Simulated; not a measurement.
# SiP₂ (singlet): one geometry, many settings, part 2 of 2

Gaussian basis; the settings change from run to run.

### 7 BCCD(T) on UHF/cc-pVDZ

File in.yaml:

```yaml
crystal:
  periodic: [false, false, false]
  atoms:
    - {symbol: P, position_ang: [0.000000, 0.000000, 2.037300]}
    - {symbol: Si, position_ang: [0.000000, 0.000000, 0.000000]}
    - {symbol: P, position_ang: [0.000000, 0.000000, -2.037300]}
basis:
  gaussian: {orbitals: cc-pVDZ}
magnetization: {spin_polarized: true, initial_magnetization: 0}
correlation: {method: bccd_t, electrons: outside_noble_gas}
accuracy: high
```

Launch:

```console
$ dft run in.yaml --threads 1 --pin off --events-out ev --progress --plain --max-ram 2393MiB
```

What it wrote:

```text
Functional definition: HF
  name "HF"
  cite "Fock, Z. Phys. 61, 126 (1930) doi:10.1007/BF01340294"
  parent pbe
  exchange = exact_x
  correlation = 0
1067 factors; integrals over basis functions are off by at most 4.0e-9 eV
mean field evaluation 1: about -26401.4968 eV, gradient 6.4e0 eV
mean field evaluation 2: about -26401.7881 eV, gradient 7.1e0 eV
mean field evaluation 4: about -26402.5949 eV, gradient 1.6e0 eV
mean field evaluation 8: about -26402.6655 eV, gradient 1.5e-1 eV
mean field evaluation 16: about -26402.6663 eV, gradient 9.7e-7 eV
mean field evaluation 32: about -26403.7036 eV, gradient 8.7e-1 eV
mean field evaluation 64: about -26403.9877 eV, gradient 4.1e-4 eV
mean field evaluation 96: about -26403.9024 eV, gradient 4.5e-1 eV
mean field evaluation 128: about -26402.6651 eV, gradient 2.6e-1 eV
mean field evaluation 160: about -26400.4082 eV, gradient 8.1e0 eV
mean field evaluation 192: about -26401.8440 eV, gradient 2.8e-1 eV
mean field evaluation 224: about -26399.9472 eV, gradient 1.4e1 eV
mean field evaluation 256: about -26403.9169 eV, gradient 5.5e-1 eV
mean field evaluation 288: about -26403.9992 eV, gradient 2.8e-1 eV
mean field evaluation 320: about -26399.8236 eV, gradient 8.8e0 eV
mean field evaluation 352: about -26402.0936 eV, gradient 4.2e0 eV
mean field evaluation 384: about -26403.9053 eV, gradient 4.2e-1 eV
mean field evaluation 416: about -26399.8432 eV, gradient 8.3e0 eV
mean field evaluation 448: about -26404.0033 eV, gradient 5.1e-2 eV
mean field evaluation 480: about -26402.2388 eV, gradient 3.9e0 eV
mean field evaluation 512: about -26401.1255 eV, gradient 6.1e-2 eV
mean field evaluation 544: about -26403.5704 eV, gradient 2.4e-3 eV
mean field evaluation 576: about -26401.4242 eV, gradient 3.3e-1 eV
mean field evaluation 608: about -26401.2416 eV, gradient 1.1e0 eV
mean field evaluation 640: about -26400.4337 eV, gradient 4.4e-2 eV
mean field evaluation 672: about -26403.9876 eV, gradient 8.5e-2 eV
mean field evaluation 704: about -26401.8451 eV, gradient 4.6e-4 eV
mean field evaluation 736: about -26401.4359 eV, gradient 5.4e-4 eV
mean field evaluation 768: about -26401.1259 eV, gradient 9.3e-4 eV
mean field evaluation 800: about -26400.1538 eV, gradient 3.8e0 eV
mean field evaluation 832: about -26399.6864 eV, gradient 4.9e-1 eV
mean field evaluation 864: about -26403.9877 eV, gradient 2.3e-3 eV
mean field evaluation 896: about -26401.1000 eV, gradient 1.1e0 eV
mean field evaluation 928: about -26401.4377 eV, gradient 4.9e-1 eV
mean field evaluation 960: about -26401.1259 eV, gradient 7.3e-4 eV
mean field evaluation 992: about -26403.9877 eV, gradient 3.2e-8 eV
mean field evaluation 1024: about -26402.6663 eV, gradient 5.5e-3 eV
mean field evaluation 1056: about -26403.9877 eV, gradient 2.7e-3 eV
mean field evaluation 1088: about -26401.4359 eV, gradient 6.1e-4 eV
mean field evaluation 1120: about -26401.1259 eV, gradient 3.8e-4 eV
mean field evaluation 1152: about -26398.6476 eV, gradient 6.1e0 eV
mean field evaluation 1184: about -26403.9876 eV, gradient 5.4e-2 eV
mean field evaluation 1216: about -26403.5679 eV, gradient 1.7e-1 eV
mean field evaluation 1248: about -26395.2208 eV, gradient 1.9e1 eV
mean field evaluation 1280: about -26400.0253 eV, gradient 8.9e0 eV
mean field evaluation 1312: about -26401.1259 eV, gradient 1.0e-3 eV
mean field evaluation 1344: about -26403.5702 eV, gradient 3.6e-2 eV
mean field evaluation 1376: about -26401.8451 eV, gradient 1.5e-2 eV
mean field evaluation 1408: about -26400.4342 eV, gradient 1.5e-3 eV
mean field evaluation 1440: about -26401.4348 eV, gradient 1.3e-1 eV
mean field evaluation 1472: about -26401.1164 eV, gradient 3.9e-1 eV
mean field evaluation 1504: about -26401.1259 eV, gradient 3.6e-4 eV
mean field evaluation 1536: about -26401.8451 eV, gradient 3.9e-4 eV
mean field evaluation 1568: about -26401.4359 eV, gradient 4.7e-4 eV
mean field evaluation 1600: about -26401.4013 eV, gradient 1.5e0 eV
mean field -26404.00378545 eV, -970.3292418387 hartree, gradient 3.1e-8 eV, S^2 1.280719; 25 other end points of the search recorded, 0 dependent functions left out
determinant -26404.00378545 eV, -970.3292418387 hartree, with singles and doubles -26412.45179821 eV, -970.6397005815 hartree
determinant -26403.98774671 eV, -970.3286524260 hartree, with singles and doubles -26412.48192888 eV, -970.6408078631 hartree
determinant -26403.57035856 eV, -970.3133136944 hartree, with singles and doubles -26411.87670822 eV, -970.6185664140 hartree
determinant -26402.66630966 eV, -970.2800905099 hartree, with singles and doubles -26411.87448260 eV, -970.6184846240 hartree
determinant -26401.84510682 eV, -970.2499118621 hartree, with singles and doubles -26410.83985400 eV, -970.5804627244 hartree
determinant -26401.43741864 eV, -970.2349295979 hartree, with singles and doubles -26410.12533798 eV, -970.5542047450 hartree
determinant -26401.43592173 eV, -970.2348745876 hartree, with singles and doubles -26410.13500099 eV, -970.5545598539 hartree
determinant -26401.12592226 eV, -970.2234823170 hartree, with singles and doubles -26410.48488858 eV, -970.5674179857 hartree
determinant -26404.00378545 eV, -970.3292418387 hartree, with singles and doubles -26412.47734252 eV, -970.6406393176 hartree
determinant -26403.98774671 eV, -970.3286524260 hartree, with singles and doubles -26412.49129718 eV, -970.6411521419 hartree
15 core orbitals not correlated: weight in the atoms' cores, before any rotation towards them, 1.000 or more for the frozen orbitals, at most 0.000 for the correlated occupied ones
reference -26403.98774671 eV, -970.3286524260 hartree; 7, 7 occupied and 32, 32 virtual orbitals, 1067 factors
second order -7.08772855 eV of doubles, -0.00000000 eV of singles
cycle   1  -8.40226957 eV  change    1.0e-1 eV  update   3.8e-2
cycle   2  -8.44446284 eV  change   -4.2e-2 eV  update   1.1e-2
cycle   3  -8.43060119 eV  change    1.4e-2 eV  update   6.5e-3
cycle   4  -8.42348339 eV  change    7.1e-3 eV  update   3.5e-3
cycle   5  -8.42335305 eV  change    1.3e-4 eV  update   1.6e-3
cycle   6  -8.42375238 eV  change   -4.0e-4 eV  update   8.5e-4
cycle   7  -8.42406768 eV  change   -3.2e-4 eV  update   5.5e-4
cycle   8  -8.42459825 eV  change   -5.3e-4 eV  update   3.5e-4
cycle   9  -8.42501325 eV  change   -4.1e-4 eV  update   1.8e-4
cycle  10  -8.42514668 eV  change   -1.3e-4 eV  update   8.9e-5
cycle  11  -8.42522115 eV  change   -7.4e-5 eV  update   4.0e-5
cycle  12  -8.42519728 eV  change    2.4e-5 eV  update   1.4e-5
cycle  13  -8.42520104 eV  change   -3.8e-6 eV  update   5.9e-6
cycle  14  -8.42519854 eV  change    2.5e-6 eV  update   2.7e-6
cycle  15  -8.42520068 eV  change   -2.1e-6 eV  update   1.2e-6
cycle  16  -8.42519993 eV  change    7.5e-7 eV  update   4.3e-7
cycle  17  -8.42519999 eV  change   -5.7e-8 eV  update   2.0e-7
cycle  18  -8.42519990 eV  change    8.2e-8 eV  update   8.8e-8
cycle  19  -8.42519985 eV  change    5.1e-8 eV  update   5.2e-8
cycle  20  -8.42519963 eV  change    2.3e-7 eV  update   1.9e-7
cycle  21  -8.42519958 eV  change    4.2e-8 eV  update   1.1e-7
cycle  22  -8.42519947 eV  change    1.2e-7 eV  update   7.3e-8
cycle  23  -8.42519940 eV  change    6.9e-8 eV  update   4.5e-8
cycle  24  -8.42519939 eV  change    5.9e-9 eV  update   2.3e-8
cycle  25  -8.42519938 eV  change    8.6e-9 eV  update   1.2e-8
cycle  26  -8.42519938 eV  change   -2.1e-9 eV  update   6.0e-9
cycle  27  -8.42519938 eV  change   8.2e-10 eV  update   3.2e-9
cycle  28  -8.42519938 eV  change    1.3e-9 eV  update   1.7e-9
cycle  29  -8.42519938 eV  change   4.7e-10 eV  update  8.7e-10
perturbative correction -0.68884782 eV, -0.0253146905 hartree
WARN: the results are in doubt because among natural orbitals full CI differs from the method by +0.664 eV
Total energy: -26413.10179391 eV, -970.6635874829 hartree
In doubt: among natural orbitals full CI differs from the method by +0.664 eV
```

Wall time 42 s (1 thread of Arm Neoverse V1, shared host).

From the report: ⟨S²⟩ of the determinant 1.444 (pure singlet: 0.00); correlation -9.1140 eV; largest double amplitude 0.12. The determinant is far from a pure spin state, so its energy mixes those of several spin states (harmless only where they are near-degenerate, as at dissociation). The program marks this result as in doubt; its last lines say why.

### 8 The runs in one table

 † marks a result that the program doubts.

```tsv
level	correlated	functions	energy (eV)	time
HF/STO-3G †		27	-26103.5630	1.2 s
CCSDT on UHF/6-31G †	outside noble gas	39	-26404.6314	8 s
CCSD/aug-cc-pVDZ (beside a point charge, on PBE orbitals) †	valence	81	-26412.2646	12 s
BCCD on RHF/cc-pVDZ †	valence	54	-26411.8096	7 s
CCSD on RHF/cc-pVDZ (beside a point charge) †	valence	54	-26412.5085	16 s
BCCD(T) on UHF/cc-pVDZ †	outside noble gas	54	-26413.1018	42 s
```

### 9 Summary of results

The summary covers parts 1 to 2.

```
quantity                           value
    runs                               6
quickest              HF/STO-3G †, 1.2 s
 slowest  BCCD(T) on UHF/cc-pVDZ †, 42 s
```

In words: Total energies in different bases, with other cores or another treatment of relativity can't be set against each other. BCCD(T) on UHF/cc-pVDZ † took 36 times as long as HF/STO-3G †; the jobs differ in more than the method.
